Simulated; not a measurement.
Results of PBEsol (plane waves, PAW) for rock-salt RbF.

Run with plane-wave cutoff 520 eV, 10×10×10 k mesh, Fermi–Dirac smearing 0.01 eV, scalar-relativistic PAW data made under PBE.

Properties against volume:

```
V (Å³/atom)  P (GPa)  direct gap at Γ (eV)  smallest gap on the k mesh (eV)
-----------  -------  --------------------  -------------------------------
20.741          2.10                 6.045                            5.846
21.182          1.31                 5.940                            5.770
21.624          0.61                 5.839                            5.697
22.065          0.00                 5.743                            5.626
22.506         -0.55                 5.652                            5.557
22.948         -1.03                 5.564                            5.490
23.389         -1.46                 5.480                            5.425
```

The fundamental gap (5.63 eV at the equilibrium volume, with added k points) lies elsewhere than Γ–Γ.

Measured, for comparison: band gap 10.3 eV (temperature not stated, not corrected to a static lattice; as tabulated in Aguado et al. (1998), arXiv:cond-mat/9809176).

Spin–orbit coupling is not included.
